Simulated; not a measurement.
# SiH₄O (triplet): trial inputs and their diagnosis at distance Si1–H5 along a hydrogen transfer = 2.149 Å

2 inputs are run for SiH₄O (triplet) as typed; the log has to tell whether the result can be used and what must change.

Program: an electronic-structure code, Gaussian basis. Level of theory: the settings change from run to run. These are calculated values, not measurements.

10 further runs of the same task are left out: 10 that didn't finish.

## Step 1: The system

The geometry derives from fragments relaxed apart (PBE0/def2-TZVP) and kept rigid, so it is no stationary point. A hydrogen atom is moved between rigid fragments.

6 atoms, charge 0, spin multiplicity 3.

Atoms are counted from 1 here; the program's logs count them from 0.

Bond lengths: Si1–H2 1.485 Å, Si1–H3 1.485 Å, Si1–H4 1.485 Å, H5–O6 0.990 Å. Angles: H2–Si1–H3 109.5°, H2–Si1–H4 109.5°, H3–Si1–H4 109.5°.

## Step 2: Try 1

in.yaml reads:

```yaml
crystal:
  periodic: [false, false, false]
  atoms:
    - {symbol: Si, position_ang: [-1.057675, 0.000000, 0.000000]}
    - {symbol: H, position_ang: [-1.552547, 1.399708, 0.000000]}
    - {symbol: H, position_ang: [-1.552546, -0.699854, 1.212183]}
    - {symbol: H, position_ang: [-1.552547, -0.699854, -1.212183]}
    - {symbol: H, position_ang: [1.091325, 0.000000, 0.000000]}
    - {symbol: O, position_ang: [2.081325, 0.000000, 0.000000]}
basis:
  gaussian: {orbitals: STO-3G}
magnetization: {spin_polarized: false, initial_magnetization: 2}
correlation: {active_space: {ras: {orbitals: [12, 2, 4], electrons: 46, max_holes: 2, max_particles: 2}, fixed_orbitals: true}}
```

The run is started by

```bash
> dft run in.yaml --threads 1 --pin off --events-out ev --progress --plain --max-ram 2393MiB
```

The program printed:

```text
Functional definition: HF
  name "HF"
  cite "Fock, Z. Phys. 61, 126 (1930) doi:10.1007/BF01340294"
  parent pbe
  exchange = exact_x
  correlation = 0
208 factors; integrals over basis functions are off by at most 3.2e-5 eV
mean field evaluation 1: about -9839.5386 eV, gradient 1.2e1 eV
mean field evaluation 2: about -9839.5673 eV, gradient 1.2e1 eV
mean field evaluation 4: about -9840.4956 eV, gradient 9.4e-1 eV
mean field evaluation 8: about -9840.5062 eV, gradient 4.6e-6 eV
mean field evaluation 16: about -9840.5062 eV, gradient 1.5e-6 eV
mean field evaluation 32: about -9840.5062 eV, gradient 2.9e-6 eV
mean field -9840.50616604 eV, -361.6319314675 hartree, gradient 1.7e-6 eV, S^2 2.000000; 4 other end points of the search recorded, 0 dependent functions left out
reference -9840.50616604 eV, -361.6319314675 hartree; 14, 12 occupied and 4, 6 virtual orbitals, 208 factors
Error: 46 electrons in 18 orbitals form no window around the highest filled level of the reference
```

Wall time 0.09 s (1 thread of Arm Neoverse V2, shared host).

What is wrong: The run stopped with an error. The electron count of the restricted space is wrong. Cure: count the correlated electrons again.

## Step 3: Try 2

in.yaml reads:

```yaml
crystal:
  periodic: [false, false, false]
  atoms:
    - {symbol: Si, position_ang: [-1.057675, 0.000000, 0.000000]}
    - {symbol: H, position_ang: [-1.552547, 1.399708, 0.000000]}
    - {symbol: H, position_ang: [-1.552546, -0.699854, 1.212183]}
    - {symbol: H, position_ang: [-1.552547, -0.699854, -1.212183]}
    - {symbol: H, position_ang: [1.091325, 0.000000, 0.000000]}
    - {symbol: O, position_ang: [2.081325, 0.000000, 0.000000]}
basis:
  gaussian: {orbitals: def2-SVP}
magnetization: {spin_polarized: false, initial_magnetization: 2}
hamiltonian: {xc: pbe}
correlation: {method: fic_mrcisd_q, electrons: all, active_space: {window: {electrons: 4, orbitals: 4}}}
```

The command is unchanged.

The program printed:

```text
Error: invalid value for `correlation.active_space`: it starts from restricted Hartree–Fock orbitals; set hamiltonian.xc: hf without magnetization.spin_polarized
```

Wall time 0.03 s (1 thread of Arm Neoverse V2, shared host).

What is wrong: The run was refused. An active space is asked on a functional's orbitals. To mend it, start from Hartree-Fock.

## Step 4: How the runs ended

| try | level | ended | cause | time |
| --- | --- | --- | --- | --- |
| 1 | CISD/STO-3G | stopped by an error | the electron count of the restricted space is wrong | 0.09 s |
| 2 | MRCISD+Q(4,4)/def2-SVP | refused | an active space is asked on a functional's orbitals | 0.03 s |

1 stopped by an error, 1 refused.
